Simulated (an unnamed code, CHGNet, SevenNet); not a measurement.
# Antifluorite Mg₂Ge, enthalpy of formation

Reference value: -0.398 ± 0.006 eV/atom (measured, 298 K, copied from a table, unchecked, no zero-point or thermal correction; as tabulated in Wang et al. (2021), doi:10.1038/s41598-021-94550-5).

```tsv
level (code)	value (eV/atom)	difference (eV/atom)
CHGNet 0.3.0 (CHGNet)	-0.235	+0.163
SevenNet-0 (SevenNet)	-0.279	+0.119
SevenNet-l3i5 (SevenNet)	-0.270	+0.128
LDA (unnamed code)	-0.313	+0.085
PBE (unnamed code)	-0.276	+0.122
PBEsol (unnamed code)	-0.285	+0.113
PBE-D3(BJ) (unnamed code)	-0.286	+0.112
PBE-D4 (unnamed code)	-0.329	+0.069
rVV10 (unnamed code)	-0.250	+0.148
HSE06 (unnamed code)	-0.323	+0.075
PBE0 (unnamed code)	-0.330	+0.068
```

Nearest, and alike: PBE0 (+0.068 eV/atom), PBE-D4 (+0.069 eV/atom), HSE06 (+0.075 eV/atom). Farthest off: CHGNet 0.3.0 (+0.163 eV/atom), rVV10 (+0.148 eV/atom). Within 0.1 eV/atom: LDA, PBE-D4, HSE06, PBE0. The lowest first-principles rung that does so: DFT without exact exchange (LDA, PBE-D4). All 11 levels lie above the reference.

The reference has no zero-point or thermal correction, while the calculations are for a static lattice, so the differences are not the levels' errors alone.  CHGNet 0.3.0: the energies of CHGNet 0.3.0 hold corrections fitted to measured formation enthalpies. HSE06: hybrids on metals are sensitive to the k mesh and can open a false gap. PBE-D4: in the relaxed geometry a distance lies near a switch of the dispersion term, which can move the cell. Each level is taken at its own relaxed cell. The unnamed code's density-functional and Hartree–Fock values are scalar-relativistic unless marked +SOC, with PAW data made under PBE.

Machine-learned potentials (CHGNet 0.3.0, SevenNet-0, SevenNet-l3i5) are trained on DFT data, which may include these solids.

Differences are worked out from the printed values.

The unnamed code is a program for electronic structure.
